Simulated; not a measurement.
For 1T (CdI2-type) ZrSe2, PBE-D3(BJ) (plane waves, PAW) gives:

| Item | Result |
|---|---|
| lattice parameter a | 3.735 Å |
| c axis length | 6.032 Å |

**Question.** What does PBE0-D4 (PAW) give for the same quantities?

**Answer.** 
- lattice constant a: 3.754 Å (goes up by 0.5 %)
- lattice parameter c: 6.123 Å (grows by 1.5 %)

For comparison: lattice constant a 3.77 Å (measured, temperature not stated, no zero-point or thermal correction; as tabulated in Björkman (2014), arXiv:1406.2436); lattice parameter c 6.122 Å (measured, temperature not stated, zero-point anharmonic expansion removed (computed with revB86b-DF2); no thermal correction; as tabulated in Björkman (2014), arXiv:1406.2436).

Changes are worked out from the printed values.

Unless a cell is named, each level is at its own relaxed cell (PBE-D3(BJ) 24.29, PBE0-D4 24.90 Å³/atom).

Caveats: the program's density-functional and Hartree–Fock values are scalar-relativistic unless marked +SOC, with PAW data made under PBE.
